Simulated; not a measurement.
We consider chalcopyrite AgAlS₂, described by PBE (PAW).

Run with plane-wave cutoff 520 eV, 8×8×8 k mesh, Fermi–Dirac smearing 0.01 eV, no spin polarisation, scalar-relativistic PAW data made under PBE.

The cell is scaled about its equilibrium volume:

Shape and atoms are relaxed at each volume.

```
V (Å³/atom)  P (GPa)  direct gap at Γ (eV)   c (Å)  a (Å)
-----------  -------  --------------------  ------  -----
20.792          2.87                 1.996  10.337  5.673
21.225          1.35                 1.930  10.426  5.707
21.658          0.00                 1.867  10.510  5.742
22.091         -1.20                 1.807  10.590  5.777
22.525         -2.27                 1.752  10.666  5.813
```

A straight line through the gaps at Γ against ln V gives a volume deformation potential dE_g(Γ)/d ln V of -3.1 eV: the gap at Γ widens under compression.

Measured, for comparison: band gap 3.6 eV (temperature not stated, no zero-point or thermal correction, direct or pseudo-direct at Γ; as tabulated in Ghosh et al. (2024), arXiv:2401.16805).

Note: the bulk modulus comes from volumes at which shape and atoms were relaxed.

Spin–orbit coupling is not included.
